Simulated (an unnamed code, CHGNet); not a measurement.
For zinc-blende InSb, the machine-learned potential CHGNet-r²SCAN (trained on r²SCAN data) gives:

```
Property                                  Value
-------------------------------  --------------
lattice constant a                      6.561 Å
zone-centre TO phonon frequency         61 cm⁻¹
enthalpy of formation            -0.250 eV/atom
```

The zinc-blende symmetry was kept in the relaxation. In this potential the structure is a saddle, not a minimum: it has imaginary phonon modes at X and L.

**Question.** What does Hartree–Fock (plane waves, PAW; the unnamed code) give for the same quantities?

**Answer.** 
- lattice constant a: 6.625 Å (goes up by 1.0 %)
- zone-centre TO phonon frequency: 183 cm⁻¹ (goes up by 200 %)
- formation enthalpy: -0.701 eV/atom (moves by -0.451 eV/atom). The antimony reference is relaxed in Hartree–Fock too, which lacks dispersion: its layers drift far apart (c = 23.9 Å), so this value isn't taken against antimony in its real, compact structure.

For comparison: lattice constant a 6.468 Å (measured, static lattice: zero-point anharmonic expansion removed; as tabulated in Mejia-Rodriguez and Trickey (2018), arXiv:1807.09216); zone-centre TO phonon frequency 180 cm⁻¹ (measured, room temperature, no zero-point or thermal correction, our sources range from 180 to 185; as tabulated in arXiv:1704.04770); formation enthalpy -0.16 eV/atom (measured, 298 K, not corrected to a static lattice; as tabulated in Zhang et al. (2018), doi:10.1038/s41524-018-0065-z).

Changes are worked out from the printed values.

Unless a cell is named, each level is at its own relaxed cell (CHGNet-r²SCAN 35.30, Hartree–Fock 36.35 Å³/atom).

Levels without +SOC leave out spin–orbit coupling, which shifts energies and cells of such heavy elements.

The unnamed code's density-functional and Hartree–Fock values are scalar-relativistic unless marked +SOC, with PAW data made under PBE.
